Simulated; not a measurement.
System: CsCl-type TlBr. Method: r²SCAN (plane waves, PAW).

Run with plane-wave cutoff 560 eV, 8×8×8 k mesh, Fermi–Dirac smearing 0.01 eV, scalar-relativistic PAW data made under PBE.

A third-order Birch–Murnaghan fit to the energies gives V0 = 31.922 Å³/atom, B0 = 24.6 GPa, B′ = 5.1.

```csv
V (Å³/atom),P (GPa)
30.008,1.777
30.647,___
31.285,___
31.923,-0.001
32.562,-0.464
33.200,-0.874
33.839,___
```

### Question
Estimate the withheld pressures from this fit; the answers are the runs' own values.

### Answer

- 30.647, P (GPa): 1.111
- 31.285, P (GPa): 0.521
- 33.839, P (GPa): -1.236

The formula P = (3/2) B0 (x^(7/3) − x^(5/3)) [1 + (3/4)(B′ − 4)(x^(2/3) − 1)] with x = V0/V meets the computed pressures within 0.01 GPa when these rounded values are put in.

Measured, for comparison: equilibrium volume per atom 31.62 Å³/atom (temperature not stated, not corrected to a static lattice; as tabulated in Du and Singh (2010), arXiv:1001.5458). Computed (rounded) less measured: equilibrium volume per atom +0.9 %.

Spin–orbit coupling is not included; it can shift volumes and moduli of such heavy elements.

Static lattice: no zero-point or thermal effects.

It cost roughly 40 core-seconds of CPU time.

The program is a first-principles code.
